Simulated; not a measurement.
# CH₃Al (singlet): inputs that go wrong at distance Al1–H3 = 4.240 Å

2 inputs are run for CH₃Al (singlet) as typed; the log has to tell whether the result can be used and what must change.

Method: the settings change from run to run; program: unnamed code, Gaussian basis.

**1. The geometry**

The geometry derives from a PBE0/def2-TZVP stationary point (not a proven minimum). One bond is set to the value named and the two fragments are kept rigid.

5 atoms, charge 0, spin multiplicity 1.

Atoms are counted from 1 here; the program's logs count them from 0.

Bond lengths: Al1–C2 1.845 Å, Al1–H4 1.583 Å, C2–H5 1.084 Å. Angles: C2–Al1–H4 115.2°, Al1–C2–H5 180.0°.

**2. Attempt 1**

File in.yaml:

```yaml
crystal:
  periodic: [false, false, false]
  atoms:
    - {symbol: Al, position_ang: [0.050000, 0.242306, -1.006769]}
    - {symbol: C, position_ang: [0.000000, -0.057694, -1.306769]}
    - {symbol: H, position_ang: [0.000000, 3.779761, 2.341480]}
    - {symbol: H, position_ang: [0.000000, -1.490170, 1.211392]}
    - {symbol: H, position_ang: [0.000000, -0.057694, -2.390458]}
basis:
  gaussian: {orbitals: STO-3G}
magnetization: {spin_polarized: false}
correlation: {method: bccd_t, electrons: outside_noble_gas}
```

On the command line:

```console
$ dft run in.yaml --threads 1 --pin off --events-out ev --progress --plain --max-ram 2393MiB
```

The log of the run, shortened:

```text
Functional definition: HF
  name "HF"
  cite "Fock, Z. Phys. 61, 126 (1930) doi:10.1007/BF01340294"
  parent pbe
[...]
197 factors; integrals over basis functions are off by at most 8.6e-5 eV
[...]
mean field -7135.14372487 eV, -262.2116955150 hartree, gradient 2.4e-6 eV, S^2 0.000000; 2 other end points of the search recorded, 0 dependent functions left out; unrestricted orbitals would lower it
determinant -7135.14372487 eV, -262.2116955150 hartree, with singles and doubles -7143.96644421 eV, -262.5359244703 hartree
determinant -7135.12294064 eV, -262.2109317084 hartree, with singles and doubles -7143.97695046 eV, -262.5363105680 hartree
determinant -7135.14372487 eV, -262.2116955150 hartree, with singles and doubles -7145.99433112 eV, -262.6104479397 hartree
determinant -7135.12294064 eV, -262.2109317084 hartree, with singles and doubles -7145.99614668 eV, -262.6105146604 hartree
[...]
unrestricted determinant -7144.06077775 eV, -262.5393911640 hartree, S^2 1.0019
6 core orbitals not correlated: weight in the atoms' cores, before any rotation towards them, 0.960 or more for the frozen orbitals, at most 0.035 for the correlated occupied ones
reference -7135.14372487 eV, -262.2116955150 hartree; 5, 5 occupied and 6, 6 virtual orbitals, 197 factors
second order -14.85793914 eV of doubles, -0.00000000 eV of singles
cycle   1  -11.16500060 eV  change   -3.1e-1 eV  update   2.0e-2
[...]
cycle  17  -10.85627695 eV  change    2.2e-6 eV  update   8.4e-7
perturbative correction -0.04553368 eV, -0.0016733317 hartree
WARN: these amplitudes may be one of several solutions (largest doubles amplitude 0.99, level shift 22.56 eV)
Total energy: -7146.04553550 eV, -262.6123296659 hartree
```

Wall time 0.48 s (1 thread of Arm Neoverse V1, shared host).

Diagnosis: The run converged, which proves nothing about the input. One atom lies on top of another. The shortest distance is 0.43 Å, against 1.08 Å in the geometry of step 1. Its energy belongs to another geometry. To mend it, restore its position.

**3. Attempt 2**

File in.yaml:

```yaml
crystal:
  periodic: [false, false, false]
  atoms:
    - {symbol: Al, position_ang: [0.000000, -0.057694, 0.538278]}
    - {symbol: C, position_ang: [0.000000, -0.057694, -1.306769]}
    - {symbol: H, position_ang: [0.000000, 3.779761, 2.341480]}
    - {symbol: H, position_ang: [0.000000, -1.490170, 1.211392]}
    - {symbol: H, position_ang: [0.000000, -0.057694, -2.390458]}
basis:
  gaussian: {orbitals: def2-mTZVP}
magnetization: {spin_polarized: false, initial_magnetization: 8}
correlation: {method: ccsdt, electrons: outside_noble_gas}
scf: {lower_state_search: light}
```

The command is unchanged.

The log of the run, shortened:

```text
Functional definition: HF
  name "HF"
  cite "Fock, Z. Phys. 61, 126 (1930) doi:10.1007/BF01340294"
  parent pbe
[...]
840 factors; integrals over basis functions are off by at most 2.4e-7 eV
[...]
a density is far from that of the atoms, so the factors are made again for it
877 factors; integrals over basis functions are off by at most 2.3e-7 eV
[...]
mean field -7641.58363265 eV, -280.8230188483 hartree, gradient 5.4e-6 eV, S^2 20.000000; 4 other end points of the search recorded, 0 dependent functions left out
determinant -7641.58363265 eV, -280.8230188483 hartree, with singles and doubles -7644.25730778 eV, -280.9212745973 hartree
determinant -7640.21340428 eV, -280.7726638848 hartree, with singles and doubles -7642.79744591 eV, -280.8676256631 hartree
6 core orbitals not correlated: weight in the atoms' cores, before any rotation towards them, 1.000 or more for the frozen orbitals, at most 0.000 for the correlated occupied ones
reference -7641.58363265 eV, -280.8230188483 hartree; 9, 1 occupied and 35, 43 virtual orbitals, 877 factors
second order -2.09950110 eV of doubles, -0.03376099 eV of singles
cycle   1  -2.49741561 eV  change   -3.6e-1 eV  update   5.5e-2
[...]
cycle  18  -2.80886600 eV  change   -7.8e-7 eV  update   8.2e-7
Total energy: -7644.39249864 eV, -280.9262427698 hartree
```

It took 14 s on 1 thread of Arm Neoverse V1, shared host.

What is wrong: The run converged, which proves nothing about the input. Far too many unpaired electrons are asked for. Its energy belongs to the state of multiplicity 9, not to the singlet that was meant. Fix: set initial_magnetization to that of the wanted state.

**4. How the runs ended**

| attempt | level | ended | cause | time |
| --- | --- | --- | --- | --- |
| 1 | BCCD(T) on RHF/STO-3G | converged | one atom lies on top of another | 0.48 s |
| 2 | CCSDT on ROHF/def2-mTZVP | converged | far too many unpaired electrons are asked for | 14 s |

2 converged. The input that converges on a wrong geometry or spin is the dangerous one: no error points at it, so geometry and ⟨S²⟩ have to be checked.
